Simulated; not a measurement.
Ladder of methods for the band gap of hexagonal BN

Reference value: 6.43 eV (measured, zero-temperature vibrational correction of 0.35 eV (computed, DFT) added back here, VBM→CBM, indirect; inputs from Hunt et al. (2020), arXiv:2003.06608).

Task: What do PBE, r²SCAN, HSE06, Hartree–Fock, G0W0@PBE give, and how far is each from the reference?

Result: 
```csv
level (code),value (eV),error (eV)
PBE,4.24 (indirect),-2.19
r²SCAN,4.79 (indirect),-1.64
HSE06,5.54 (indirect),-0.89
Hartree–Fock,13.12 (indirect),+6.69
G0W0@PBE,6.04 (indirect),-0.39
```

Closest of the ranked levels: G0W0@PBE (-0.39 eV). Farthest off among them: Hartree–Fock (+6.69 eV). Within 1 eV: HSE06, G0W0@PBE.

Density-functional gaps are differences of (generalised) Kohn–Sham levels of a static lattice; semilocal ones lie below quasiparticle gaps as a rule. Measured gaps hold zero-point and thermal shifts unless a correction is named.  Values are at the measured cell. Cutoffs and k meshes differ between the levels. The program's density-functional and Hartree–Fock values are scalar-relativistic unless marked +SOC, with PAW data made under PBE.

Differences are worked out from the printed values.

The program is a first-principles code.
